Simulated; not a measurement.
According to PBEsol (plane waves, PAW), Fe in the bcc (W type) structure (Im-3m) relaxes to a = 2.786 Å.

Electronic character: metallic (no gap). The magnetic state found is ferromagnetic. The net moment is 2.08 μB per atom.

An equation-of-state fit gives a bulk modulus of 224 GPa. The relaxed-ion elastic constants in GPa are C11 = 325, C12 = 176, C44 = 137. The elastic constants imply a Debye temperature near 531 K.

Measured, for comparison: a (Å) 2.853 [static lattice; 0 K; as given in Daniel Mejia-Rodriguez, S. B. Trickey, Physical review. B. (2018), arXiv:1807.09216] against 2.786; B₀ (GPa) 174 [static lattice; 0 K; as given in H. Levämäki, M. P. J. Punkkinen, K. Kokko et al., Physical Review B (2014), arXiv:1402.3671] against 224; C11 (GPa) 243 [0 K or low temperature; 4 K; as given in Xianwei Sha, R. E. Cohen, Physical Review B (2006), arXiv:cond-mat/0612308] against 325. The calculation is for a static lattice.

The cell was relaxed with PBEsol under the symmetry of its start. Spin order of the final state: ferromagnetic, chosen from 3 collinear starts compared on coarse meshes (ties went to the first, and starts can fall back to one state), not a proven ground state. Textbook magnetic order: ferromagnetic. As this level gives no gap, shear constants depend on the k-mesh and smearing (Fermi–Dirac, 0.1 eV here). On the denser mesh and wider smearing of the elastic run this cell carries a stress of 0.4 GPa.

Potentials: the later of the program's two PAW sets.
